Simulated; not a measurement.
For zinc-blende ZnS, PBEsol (plane waves, PAW) gives:

* **equilibrium lattice constant a**: 5.356 Å
* **formation enthalpy**: -0.822 eV/atom

Problem. What does r²SCAN+rVV10 (PAW) give for the same quantities?

Solution. 
- lattice constant a: 5.368 Å (goes up by 0.2 %)
- formation enthalpy: -0.973 eV/atom (moves by -0.151 eV/atom)

For comparison: lattice constant a 5.41 Å (measured, room temperature, no zero-point or thermal correction; as tabulated in Albrecht et al. (1997), arXiv:cond-mat/9706128); formation enthalpy -1.07 eV/atom (measured, 298 K, not corrected to a static lattice; as tabulated in Zhang et al. (2018), doi:10.1038/s41524-018-0065-z).

Changes are worked out from the printed values.

Unless a cell is named, each level is at its own relaxed cell (PBEsol 19.21, r²SCAN+rVV10 19.34 Å³/atom).

The program's density-functional and Hartree–Fock values are scalar-relativistic unless marked +SOC, with PAW data made under PBE.
